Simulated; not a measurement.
# Phonon frequencies of one halide, zinc-blende CuI, at X and L

Method: LDA (PAW). References are measured values at low temperature.

Values in cm⁻¹.

```csv
solid,reference,LDA,error (%)
zinc-blende CuI (X TO),141,166,+17.7
zinc-blende CuI (L TO),135,161,+19.3
zinc-blende CuI (L LO),145,161,+11.0
zinc-blende CuI (X TA),49,54,+10.2
zinc-blende CuI (L LA),103,121,+17.5
zinc-blende CuI (X LA),124,142,+14.5
zinc-blende CuI (X LO),144,143,-0.7
zinc-blende CuI (L TA),45,39,-13.3
```

Over these 8 values the mean error is +9.5 %, the mean absolute error 13.0 % (median 13.9 %), and the worst case zinc-blende CuI (L TO) at +19.3 %; the value is too high in 6 of 8 cases.

All these references are low-temperature values that still hold zero-point motion.

Spin–orbit coupling is left out, also for the solids with elements from indium on (zinc-blende CuI); its size isn't shown.

Differences are worked out from the printed values.

Each level is taken at its own relaxed cell. The program's density-functional and Hartree–Fock values are scalar-relativistic unless marked +SOC, with PAW data made under PBE.

The program's runs of these crystals have no spin polarisation.

Of the class's solids with a reference value and a result at some level, none was set aside. Solids without a released value at any level aren't counted. Layered and molecular crystals are counted apart.

References as tabulated in arXiv:2305.18931.

The program is a code for electronic structure.
